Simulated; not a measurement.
# AlC (quartet): trial inputs and their diagnosis at distance Al1–C2 = 2.688 Å

2 inputs are run for AlC (quartet) as typed; the log has to tell whether the result can be used and what must change.

The runs use an electronic-structure code, Gaussian basis; the settings change from run to run.

23 further runs of the same task are left out: 16 that didn't finish, 7 set aside as unsound or not needed.

## Step 1: The geometry

The geometry derives from a PBE0/def2-TZVP stationary point (not a proven minimum). One bond is set to the value named and the two fragments are kept rigid.

2 atoms, charge 0, spin multiplicity 4.

Atoms are counted from 1 here; the program's logs count them from 0.

No contacts short enough for the rule that draws bonds.

## Step 2: Input 1

Contents of in.yaml:

```yaml
crystal:
  periodic: [false, false, false]
  atoms:
    - {symbol: Al, position_ang: [0.050000, 0.300000, 2.988000]}
    - {symbol: C, position_ang: [0.000000, 0.000000, 2.688000]}
basis:
  gaussian: {orbitals: cc-pVDZ}
magnetization: {spin_polarized: false, initial_magnetization: 3}
correlation: {method: ccsdt, electrons: outside_noble_gas}
scf: {lower_state_search: off}
```

On the command line:

```sh
> dft run in.yaml --threads 1 --pin off --events-out ev --progress --plain --max-ram 2393MiB
```

The log of the run, shortened:

```text
Functional definition: HF
  name "HF"
  cite "Fock, Z. Phys. 61, 126 (1930) doi:10.1007/BF01340294"
  parent pbe
[...]
553 factors; integrals over basis functions are off by at most 1.1e-7 eV
[...]
a density is far from that of the atoms, so the factors are made again for it
603 factors; integrals over basis functions are off by at most 2.8e-8 eV
[...]
mean field -7198.11111204 eV, -264.5257043127 hartree, gradient 6.5e-6 eV, S^2 3.750000; 1 other end points of the search recorded, 0 dependent functions left out
6 core orbitals not correlated: weight in the atoms' cores, before any rotation towards them, 0.949 or more for the frozen orbitals, at most 0.040 for the correlated occupied ones
reference -7198.11111204 eV, -264.5257043127 hartree; 5, 2 occupied and 21, 24 virtual orbitals, 603 factors
second order -2.01647733 eV of doubles, -0.05925454 eV of singles
cycle   1  -2.43835849 eV  change   -3.6e-1 eV  update   5.0e-2
[...]
cycle  22  -2.88857758 eV  change    3.6e-7 eV  update   4.2e-7
WARN: these amplitudes may be one of several solutions (largest doubles amplitude 0.80, level shift 0.00 eV)
Total energy: -7200.99968963 eV, -264.6318575809 hartree
Checks for a lower state left out: stability, starts, cluster_reference, orbital_swaps, neighbouring_geometries, increment
```

It took 3.6 s on 1 thread of Arm Neoverse N1, shared host.

Diagnosis: The run converged, which proves nothing about the input. One atom lies on top of another. The shortest distance is 0.43 Å, against 2.69 Å in the geometry of step 1. Its energy belongs to another geometry. Fix: restore its position.

## Step 3: Input 2

Contents of in.yaml:

```yaml
crystal:
  periodic: [false, false, false]
  atoms:
    - {symbol: Al, position_ang: [0.000000, 0.000000, 0.000000]}
    - {symbol: C, position_ang: [0.000000, 0.000000, 1.422490]}
basis:
  gaussian: {orbitals: cc-pVDZ}
magnetization: {spin_polarized: true, initial_magnetization: 3}
correlation: {method: bccd, electrons: valence, diis_vectors: 1}
output: {forces: true}
```

Same command.

The log of the run, shortened:

```text
Functional definition: HF
  name "HF"
  cite "Fock, Z. Phys. 61, 126 (1930) doi:10.1007/BF01340294"
  parent pbe
[...]
315 factors; integrals over basis functions are off by at most 8.6e-4 eV
[...]
mean field -7604.52345059 eV, -279.4610822779 hartree, gradient 2.2e-6 eV, S^2 3.873841; 12 other end points of the search recorded, 0 dependent functions left out
determinant -7604.52345059 eV, -279.4610822779 hartree, with singles and doubles -7608.17589332 eV, -279.5953070728 hartree
determinant -7604.50782848 eV, -279.4605081763 hartree, with singles and doubles -7608.20009877 eV, -279.5961966065 hartree
determinant -7604.02469611 eV, -279.4427533890 hartree, with singles and doubles -7607.61179238 eV, -279.5745767456 hartree
determinant -7604.52345059 eV, -279.4610822779 hartree, with singles and doubles -7608.19623758 eV, -279.5960547104 hartree
determinant -7604.50782848 eV, -279.4605081763 hartree, with singles and doubles -7608.20107011 eV, -279.5962323027 hartree
6 core orbitals not correlated: weight in the atoms' cores, before any rotation towards them, 0.999 or more for the frozen orbitals, at most 0.000 for the correlated occupied ones
reference -7604.50782848 eV, -279.4605081763 hartree; 5, 2 occupied and 21, 24 virtual orbitals, 315 factors
second order -2.79369035 eV of doubles, -0.00000000 eV of singles
cycle   1  -3.69847305 eV  change   -5.2e-3 eV  update   2.2e-2
[...]
cycle  18  -3.67809567 eV  change    4.0e-7 eV  update   6.6e-7
[...]
Total energy: -7608.18592416 eV, -279.5956756992 hartree
Atom 0 at     0.000000     0.000000     0.000000 Å, force    -0.000000     0.000000   -27.787855 eV/Å
Atom 1 at     0.000000     0.000000     1.422490 Å, force     0.000000    -0.000000    27.787855 eV/Å
Dipole moment:     0.000000    -0.000000     0.063381 e Å
```

It took 3.9 s on 1 thread of Arm Neoverse N1, shared host.

**Diagnosis.** The run converged, which proves nothing about the input. The coordinates are scaled by the bohr-ångström factor. The shortest distance is 1.42 Å, against 2.69 Å in the geometry of step 1. Its energy belongs to another geometry. To mend it, restore the coordinates in ångström.

## Step 4: How the runs ended

| input | level | ended | cause | time |
| --- | --- | --- | --- | --- |
| 1 | CCSDT on ROHF/cc-pVDZ | converged | one atom lies on top of another | 3.6 s |
| 2 | BCCD on UHF/cc-pVDZ | converged | the coordinates are scaled by the bohr-ångström factor | 3.9 s |

2 converged. The input that converges on a wrong geometry or spin is the dangerous one: no error points at it, so geometry and ⟨S²⟩ have to be checked.
